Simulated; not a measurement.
**AlNH3 (doublet): correlated methods under varied settings at a displaced geometry (v2)**

Aim: run AlNH3 (doublet) at one geometry under a spread of methods and options, and see what each costs and gives.

Program: an electronic-structure code, Gaussian basis. Level of theory: the settings change from run to run. These are calculated values, not measurements.

24 further runs of the same task are left out: 3 for a known fault of the program, 11 that didn't finish, 10 set aside as unsound or not needed.

### Step 1. The geometry

The geometry is a PBE0/def2-TZVP stationary point (not a proven minimum) with its atoms shifted at random (size 0.100 Å).

5 atoms, charge 0, spin multiplicity 2.

Atoms are counted from 1 here; the program's logs count them from 0.

Bond lengths: Al1–N2 1.771 Å, Al1–H3 1.588 Å, N2–H4 0.941 Å, N2–H5 1.150 Å. Angles: N2–Al1–H3 115.6°, Al1–N2–H4 124.8°, Al1–N2–H5 124.5°, H4–N2–H5 107.5°.

### Step 2. CCSD(T) on ROHF/def2-SVP

in.yaml reads:

```yaml
crystal:
  periodic: [false, false, false]
  atoms:
    - {symbol: Al, position_ang: [0.057088, -0.102052, 0.646356]}
    - {symbol: N, position_ang: [-0.107786, 0.097858, -1.105542]}
    - {symbol: H, position_ang: [-0.031166, 1.234377, 1.499761]}
    - {symbol: H, position_ang: [0.051943, 0.899715, -1.572104]}
    - {symbol: H, position_ang: [-0.051116, -0.762150, -1.866935]}
basis:
  gaussian: {orbitals: def2-SVP, fitting: {mean_field: def2-universal-jkfit}}
magnetization: {spin_polarized: false, initial_magnetization: 1}
correlation: {method: ccsd_t, electrons: outside_noble_gas}
```

On the command line:

```console
dft run in.yaml --threads 1 --pin off --events-out ev --progress --plain --max-ram 2393MiB
```

Standard output, cut to the lines that bear on the results:

```text
Functional definition: HF
  name "HF"
  cite "Fock, Z. Phys. 61, 126 (1930) doi:10.1007/BF01340294"
  parent pbe
[...]
259 factors; integrals over basis functions are off by at most 4.0e-1 eV
[...]
mean field -8108.07213758 eV, -297.9661552074 hartree, gradient 1.6e-6 eV, S^2 0.750000; 1 other end points of the search recorded, 0 dependent functions left out
determinant -8108.07213758 eV, -297.9661552074 hartree, with singles and doubles -8114.84699708 eV, -298.2151267018 hartree
determinant -8104.81514104 eV, -297.8464627923 hartree, with singles and doubles -8111.82656707 eV, -298.1041279463 hartree
6 core orbitals not correlated: weight in the atoms' cores, before any rotation towards them, 1.000 or more for the frozen orbitals, at most 0.000 for the correlated occupied ones
reference -8108.07213758 eV, -297.9661552074 hartree; 6, 5 occupied and 35, 36 virtual orbitals, 259 factors
second order -6.15290087 eV of doubles, -0.01227424 eV of singles
cycle   1  -6.77492844 eV  change   -6.9e-5 eV  update   7.5e-4
[...]
cycle   8  -6.77490408 eV  change    4.4e-6 eV  update   2.2e-6
perturbative correction -0.17205029 eV, -0.0063227317 hartree
Total energy: -8115.01909195 eV, -298.2214510718 hartree
```

Wall time 7.5 s (1 thread of Intel Xeon at 2.50GHz, shared host).

From the report: correlation -6.9470 eV; T1 0.020; largest double amplitude 0.04.

### Step 3. CASSCF(7,6)/def2-SVP

in.yaml, as its differences from that of step 2:

```diff
@@ -9,4 +9,5 @@
 basis:
-  gaussian: {orbitals: def2-SVP, fitting: {mean_field: def2-universal-jkfit}}
+  gaussian: {orbitals: def2-SVP}
 magnetization: {spin_polarized: false, initial_magnetization: 1}
-correlation: {method: ccsd_t, electrons: outside_noble_gas}
+correlation: {active_space: {window: {electrons: 7, orbitals: 6}}}
+output: {forces: true}
```

Launched as before.

Standard output, cut to the lines that bear on the results:

```text
Functional definition: HF
  name "HF"
  cite "Fock, Z. Phys. 61, 126 (1930) doi:10.1007/BF01340294"
  parent pbe
[...]
455 factors; integrals over basis functions are off by at most 1.3e-3 eV
[...]
mean field -8108.07251788 eV, -297.9661691830 hartree, gradient 1.4e-6 eV, S^2 0.750000; 0 other end points of the search recorded, 0 dependent functions left out
reference -8108.07251788 eV, -297.9661691830 hartree; 12, 11 occupied and 35, 36 virtual orbitals, 455 factors
state -8109.36080176 eV, -298.0135127424 hartree
[...]
Total energy: -8109.36080176 eV, -298.0135127424 hartree
Atom 0 at     0.057088    -0.102052     0.646356 Å, force    -0.178413    -0.142490     0.175912 eV/Å
Atom 1 at    -0.107786     0.097858    -1.105542 Å, force    -0.148585    -5.972691    -0.792209 eV/Å
Atom 2 at    -0.031166     1.234377     1.499761 Å, force     0.086556     0.040755     0.029168 eV/Å
Atom 3 at     0.051943     0.899715    -1.572104 Å, force     0.445927     3.342368    -1.971332 eV/Å
Atom 4 at    -0.051116    -0.762150    -1.866935 Å, force    -0.205485     2.732058     2.558462 eV/Å
Dipole moment:     0.116993    -0.118431    -0.247556 e Å
```

Wall time 11 s (1 thread of Intel Xeon at 2.50GHz, shared host).

From the report: 300 determinants; active occupations 2.00, 1.98, 1.97, 1.00, 0.03, 0.02.

### Step 4. NEVPT2(1,2)/cc-pVDZ

in.yaml, as its differences from that of step 3:

```diff
@@ -9,5 +9,5 @@
 basis:
-  gaussian: {orbitals: def2-SVP}
+  gaussian: {orbitals: cc-pVDZ}
 magnetization: {spin_polarized: false, initial_magnetization: 1}
-correlation: {active_space: {window: {electrons: 7, orbitals: 6}}}
-output: {forces: true}
+hamiltonian: {pseudopotentials: {relativity: none}}
+correlation: {method: sc_nevpt2, electrons: outside_noble_gas, active_space: {window: {electrons: 1, orbitals: 2}}}
```

The command is unchanged.

Standard output:

```text
Functional definition: HF
  name "HF"
  cite "Fock, Z. Phys. 61, 126 (1930) doi:10.1007/BF01340294"
  parent pbe
  exchange = exact_x
  correlation = 0
447 factors; integrals over basis functions are off by at most 1.2e-3 eV
mean field evaluation 1: about -8108.3234 eV, gradient 3.3e1 eV
mean field evaluation 2: about -8108.3573 eV, gradient 3.3e1 eV
mean field evaluation 4: about -8111.3017 eV, gradient 2.3e0 eV
mean field evaluation 8: about -8111.3641 eV, gradient 8.7e-2 eV
mean field -8111.36415678 eV, -298.0871346816 hartree, gradient 1.4e-6 eV, S^2 0.750000; 0 other end points of the search recorded, 0 dependent functions left out
reference -8111.36415678 eV, -298.0871346816 hartree; 12, 11 occupied and 35, 36 virtual orbitals, 447 factors
state -8111.36415678 eV, -298.0871346816 hartree
state -8111.36415678 eV, -298.0871346816 hartree; corrected -8117.57403503 eV, -298.3153434979 hartree
WARN: 1 active orbitals are nearly empty or full. The corrections depend on them more than the energy does, and are more stable in an active space without them
Total energy: -8117.57403503 eV, -298.3153434979 hartree
```

Run time: 3.7 s. Hardware: 1 thread of Intel Xeon at 2.50GHz, shared host.

From the report: 2 determinants; active occupations 1.00, 0.00. 

### Step 5. HF/def2-mTZVP

in.yaml, as its differences from that of step 4:

```diff
@@ -9,5 +9,6 @@
 basis:
-  gaussian: {orbitals: cc-pVDZ}
+  gaussian: {orbitals: def2-mTZVP}
 magnetization: {spin_polarized: false, initial_magnetization: 1}
-hamiltonian: {pseudopotentials: {relativity: none}}
-correlation: {method: sc_nevpt2, electrons: outside_noble_gas, active_space: {window: {electrons: 1, orbitals: 2}}}
+hamiltonian: {xc: hf, pseudopotentials: {relativity: scalar}}
+accuracy: high
+output: {orbitals: {seedname: orbitals}}
```

Same command.

Standard output:

```text
Functional definition: HF
  name "HF"
  cite "Fock, Z. Phys. 61, 126 (1930) doi:10.1007/BF01340294"
  parent pbe
  exchange = exact_x
  correlation = 0
946 factors; integrals over basis functions are off by at most 3.9e-9 eV
mean field evaluation 1: about -8119.7350 eV, gradient 3.7e1 eV
mean field evaluation 2: about -8119.7763 eV, gradient 3.7e1 eV
mean field evaluation 4: about -8123.2798 eV, gradient 2.5e0 eV
mean field evaluation 8: about -8123.3453 eV, gradient 9.7e-2 eV
mean field evaluation 16: about -8123.3454 eV, gradient 1.9e-8 eV
mean field -8123.34542228 eV, -298.5274380673 hartree, gradient 3.7e-8 eV, S^2 0.750000; 0 other end points of the search recorded, 0 dependent functions left out
reference -8123.34542228 eV, -298.5274380673 hartree; 12, 11 occupied and 38, 39 virtual orbitals, 946 factors
Total energy: -8123.34542228 eV, -298.5274380673 hartree
Relativity: scalar
```

Run time: 3.9 s. Hardware: 1 thread of Intel Xeon at 2.50GHz, shared host.

### Step 6. MP2 on UHF/cc-pVDZ

in.yaml, as its differences from that of step 5:

```diff
@@ -9,6 +9,5 @@
 basis:
-  gaussian: {orbitals: def2-mTZVP}
-magnetization: {spin_polarized: false, initial_magnetization: 1}
-hamiltonian: {xc: hf, pseudopotentials: {relativity: scalar}}
+  gaussian: {orbitals: cc-pVDZ}
+magnetization: {spin_polarized: true, initial_magnetization: 1}
+correlation: {method: mp2, electrons: outside_noble_gas}
 accuracy: high
-output: {orbitals: {seedname: orbitals}}
```

The command is unchanged.

Standard output:

```text
Functional definition: HF
  name "HF"
  cite "Fock, Z. Phys. 61, 126 (1930) doi:10.1007/BF01340294"
  parent pbe
  exchange = exact_x
  correlation = 0
1033 factors; integrals over basis functions are off by at most 3.8e-9 eV
mean field evaluation 1: about -8108.2834 eV, gradient 2.4e1 eV
mean field evaluation 2: about -8108.3193 eV, gradient 2.4e1 eV
mean field evaluation 4: about -8111.2885 eV, gradient 2.1e0 eV
mean field evaluation 8: about -8111.3886 eV, gradient 1.6e-1 eV
mean field evaluation 16: about -8111.3896 eV, gradient 3.4e-8 eV
mean field -8111.38958186 eV, -298.0880690359 hartree, gradient 3.4e-8 eV, S^2 0.754502; 0 other end points of the search recorded, 0 dependent functions left out
6 core orbitals not correlated: weight in the atoms' cores, before any rotation towards them, 1.000 or more for the frozen orbitals, at most 0.000 for the correlated occupied ones
reference -8111.38958186 eV, -298.0880690359 hartree; 6, 5 occupied and 35, 36 virtual orbitals, 1033 factors
second order -6.19741767 eV of doubles, -0.00000000 eV of singles
Total energy: -8117.58699953 eV, -298.3158199346 hartree
```

Wall time 5.5 s (1 thread of Intel Xeon at 2.50GHz, shared host).

From the report: ⟨S²⟩ of the determinant 0.755 (pure doublet: 0.75).

### Step 7. HF/def2-mTZVP

in.yaml, as its differences from that of step 6:

```diff
@@ -9,5 +9,6 @@
 basis:
-  gaussian: {orbitals: cc-pVDZ}
-magnetization: {spin_polarized: true, initial_magnetization: 1}
-correlation: {method: mp2, electrons: outside_noble_gas}
-accuracy: high
+  gaussian: {orbitals: def2-mTZVP}
+magnetization: {spin_polarized: false, initial_magnetization: 1}
+hamiltonian: {xc: hf}
+scf: {lower_state_search: full}
+output: {forces: true, orbitals: {seedname: orbitals}}
```

The command is unchanged.

Standard output, cut to the lines that bear on the results:

```text
Functional definition: HF
  name "HF"
  cite "Fock, Z. Phys. 61, 126 (1930) doi:10.1007/BF01340294"
  parent pbe
[...]
456 factors; integrals over basis functions are off by at most 1.1e-3 eV
[...]
mean field -8111.84330381 eV, -298.1047430100 hartree, gradient 3.4e-5 eV, S^2 0.750000; 6 other end points of the search recorded, 0 dependent functions left out
[...]
reference -8111.84330381 eV, -298.1047430100 hartree; 12, 11 occupied and 38, 39 virtual orbitals, 456 factors
Total energy: -8111.84330381 eV, -298.1047430100 hartree
Atom 0 at     0.057088    -0.102052     0.646356 Å, force    -0.179265    -0.097417     0.048056 eV/Å
Atom 1 at    -0.107786     0.097858    -1.105542 Å, force    -0.042443    -6.488922    -1.581895 eV/Å
Atom 2 at    -0.031166     1.234377     1.499761 Å, force     0.083238     0.024813     0.019615 eV/Å
Atom 3 at     0.051943     0.899715    -1.572104 Å, force     0.394628     3.003064    -1.761252 eV/Å
Atom 4 at    -0.051116    -0.762150    -1.866935 Å, force    -0.256157     3.558463     3.275476 eV/Å
Dipole moment:     0.128576    -0.140858    -0.182851 e Å
```

Run time: 5.5 s. Hardware: 1 thread of Intel Xeon at 2.50GHz, shared host.

### Step 8. CASCI(1,8)/6-31G

in.yaml, as its differences from that of step 7:

```diff
@@ -9,6 +9,6 @@
 basis:
-  gaussian: {orbitals: def2-mTZVP}
+  gaussian: {orbitals: 6-31G}
 magnetization: {spin_polarized: false, initial_magnetization: 1}
-hamiltonian: {xc: hf}
-scf: {lower_state_search: full}
-output: {forces: true, orbitals: {seedname: orbitals}}
+hamiltonian: {pseudopotentials: {relativity: none}}
+correlation: {active_space: {window: {electrons: 1, orbitals: 8}, fixed_orbitals: true, states: [{multiplicity: 2, weights: [1, 1, 1]}]}}
+output: {forces: true}
```

Same command.

Standard output, cut to the lines that bear on the results:

```text
Functional definition: HF
  name "HF"
  cite "Fock, Z. Phys. 61, 126 (1930) doi:10.1007/BF01340294"
  parent pbe
[...]
630 factors; integrals over basis functions are off by at most 1.5e-7 eV
[...]
mean field -8109.89408362 eV, -298.0331104893 hartree, gradient 6.3e-6 eV, S^2 0.750000; 0 other end points of the search recorded, 0 dependent functions left out
reference -8109.89408362 eV, -298.0331104893 hartree; 12, 11 occupied and 16, 17 virtual orbitals, 630 factors
state -8109.89408362 eV, -298.0331104893 hartree
state -8106.46570654 eV, -297.9071199554 hartree
state -8103.89152433 eV, -297.8125205043 hartree
[...]
Total energy: -8106.75043816 eV, -297.9175836497 hartree
Atom 0 at     0.057088    -0.102052     0.646356 Å, force    -0.131550     0.958201     0.144281 eV/Å
Atom 1 at    -0.107786     0.097858    -1.105542 Å, force     0.033982    -7.298546    -2.279740 eV/Å
Atom 2 at    -0.031166     1.234377     1.499761 Å, force     0.044773    -0.378213     0.534029 eV/Å
Atom 3 at     0.051943     0.899715    -1.572104 Å, force     0.491337     3.285206    -1.597253 eV/Å
Atom 4 at    -0.051116    -0.762150    -1.866935 Å, force    -0.438542     3.433351     3.198683 eV/Å
Dipole moment:     0.145797    -0.328530    -0.016383 e Å
```

Wall time 4 s (1 thread of Intel Xeon at 2.50GHz, shared host).

From the report: 8 determinants; active occupations (of the averaged states) 0.33, 0.33, 0.33, 0.00, 0.00, 0.00, 0.00, 0.00.

### Step 9. MP2 on ROHF/cc-pVDZ

in.yaml, as its differences from that of step 8:

```diff
@@ -9,6 +9,5 @@
 basis:
-  gaussian: {orbitals: 6-31G}
+  gaussian: {orbitals: cc-pVDZ}
 magnetization: {spin_polarized: false, initial_magnetization: 1}
-hamiltonian: {pseudopotentials: {relativity: none}}
-correlation: {active_space: {window: {electrons: 1, orbitals: 8}, fixed_orbitals: true, states: [{multiplicity: 2, weights: [1, 1, 1]}]}}
-output: {forces: true}
+correlation: {method: mp2, electrons: all}
+accuracy: high
```

The command is unchanged.

Standard output:

```text
Functional definition: HF
  name "HF"
  cite "Fock, Z. Phys. 61, 126 (1930) doi:10.1007/BF01340294"
  parent pbe
  exchange = exact_x
  correlation = 0
1033 factors; integrals over basis functions are off by at most 3.8e-9 eV
mean field evaluation 1: about -8108.3213 eV, gradient 3.3e1 eV
mean field evaluation 2: about -8108.3566 eV, gradient 3.3e1 eV
mean field evaluation 4: about -8111.3021 eV, gradient 2.3e0 eV
mean field evaluation 8: about -8111.3641 eV, gradient 8.7e-2 eV
mean field evaluation 16: about -8111.3642 eV, gradient 1.9e-8 eV
mean field -8111.36424505 eV, -298.0871379254 hartree, gradient 1.9e-8 eV, S^2 0.750000; 0 other end points of the search recorded, 0 dependent functions left out
reference -8111.36424505 eV, -298.0871379254 hartree; 12, 11 occupied and 35, 36 virtual orbitals, 1033 factors
second order -6.41662296 eV of doubles, -0.01358845 eV of singles
Total energy: -8117.79445646 eV, -298.3234438364 hartree
```

Wall time 5.5 s (1 thread of Intel Xeon at 2.50GHz, shared host).

### Step 10. NEVPT2(11,8)/STO-3G

in.yaml, as its differences from that of step 9:

```diff
@@ -9,5 +9,6 @@
 basis:
-  gaussian: {orbitals: cc-pVDZ}
+  gaussian: {orbitals: STO-3G}
 magnetization: {spin_polarized: false, initial_magnetization: 1}
-correlation: {method: mp2, electrons: all}
-accuracy: high
+hamiltonian: {pseudopotentials: {relativity: scalar}}
+correlation: {method: sc_nevpt2, electrons: outside_noble_gas, active_space: {window: {electrons: 11, orbitals: 8}}}
+output: {forces: true}
```

Same command.

Standard output, cut to the lines that bear on the results:

```text
Functional definition: HF
  name "HF"
  cite "Fock, Z. Phys. 61, 126 (1930) doi:10.1007/BF01340294"
  parent pbe
[...]
198 factors; integrals over basis functions are off by at most 9.0e-5 eV
[...]
mean field -8021.31308413 eV, -294.7778188006 hartree, gradient 1.9e-6 eV, S^2 0.750000; 0 other end points of the search recorded, 0 dependent functions left out
reference -8021.31308413 eV, -294.7778188006 hartree; 12, 11 occupied and 5, 6 virtual orbitals, 198 factors
state -8022.52502451 eV, -294.8223567878 hartree
state -8022.52502451 eV, -294.8223567878 hartree; corrected -8023.33968759 eV, -294.8522951040 hartree
state -8022.47915825 eV, -294.8206712341 hartree
state -8022.47915825 eV, -294.8206712341 hartree; corrected -8023.38464451 eV, -294.8539472404 hartree
state -8022.47915825 eV, -294.8206712341 hartree; corrected -8023.38464451 eV, -294.8539472404 hartree
state -8022.35605581 eV, -294.8161473028 hartree
state -8022.35605581 eV, -294.8161473028 hartree; corrected -8023.28940852 eV, -294.8504473823 hartree
state -8022.47915825 eV, -294.8206712341 hartree; corrected -8023.38464451 eV, -294.8539472404 hartree
[...]
WARN: the results are in doubt because another end's mean lies 0.046 eV lower, and its corrected mean 0.045 eV higher
Total energy: -8023.38464451 eV, -294.8539472404 hartree
Relativity: scalar
Atom 0 at     0.057088    -0.102052     0.646356 Å, force    -0.187082     0.413186    -0.023628 eV/Å
Atom 1 at    -0.107786     0.097858    -1.105542 Å, force    -0.872041    -7.880927     1.754153 eV/Å
Atom 2 at    -0.031166     1.234377     1.499761 Å, force     0.108324    -0.769046    -0.908927 eV/Å
Atom 3 at     0.051943     0.899715    -1.572104 Å, force     1.015447     5.379234    -3.395883 eV/Å
Atom 4 at    -0.051116    -0.762150    -1.866935 Å, force    -0.064648     2.857554     2.574285 eV/Å
Dipole moment:     0.135292    -0.272615     0.054311 e Å
In doubt: another end's mean lies 0.046 eV lower, and its corrected mean 0.045 eV higher
```

Wall time 21 s (1 thread of Intel Xeon at 2.50GHz, shared host).

From the report: 1,568 determinants; active occupations 2.00, 2.00, 2.00, 1.97, 1.97, 1.00, 0.04, 0.02. The program marks this result as in doubt; its last lines say why.

### Step 11. The runs in one table

Where basis and cores are those of an earlier UCCSDT(Q)/cc-pVDZ run (-8118.4129 eV), and the state is the same kind, the miss against it is given. † marks a result that the program doubts.

```tsv
level	correlated	functions	energy (eV)	from UCCSDT(Q) (meV)	time
CCSD(T) on ROHF/def2-SVP	outside noble gas	47	-8115.0191		7.5 s
CASSCF(7,6)/def2-SVP		47	-8109.3608		11 s
NEVPT2(1,2)/cc-pVDZ †	outside noble gas	47	-8117.5740		3.7 s
HF/def2-mTZVP (relativity set)		50	-8123.3454		3.9 s
MP2 on UHF/cc-pVDZ	outside noble gas	47	-8117.5870	825.9	5.5 s
HF/def2-mTZVP		50	-8111.8433		5.5 s
CASCI(1,8)/6-31G (mean of several states)		28	-8106.7504		4 s
MP2 on ROHF/cc-pVDZ	all	47	-8117.7945		5.5 s
NEVPT2(11,8)/STO-3G (relativity set) †	outside noble gas	17	-8023.3846		21 s
```

### Step 12. What came out

| quantity | value |
| --- | --- |
| runs | 9 |
| quickest | NEVPT2(1,2)/cc-pVDZ †, 3.7 s |
| slowest | NEVPT2(11,8)/STO-3G (relativity set) †, 21 s |

What this shows: Total energies in different bases, with other cores or another treatment of relativity can't be set against each other. NEVPT2(11,8)/STO-3G (relativity set) † took 6 times as long as NEVPT2(1,2)/cc-pVDZ †; the jobs differ in more than the method.
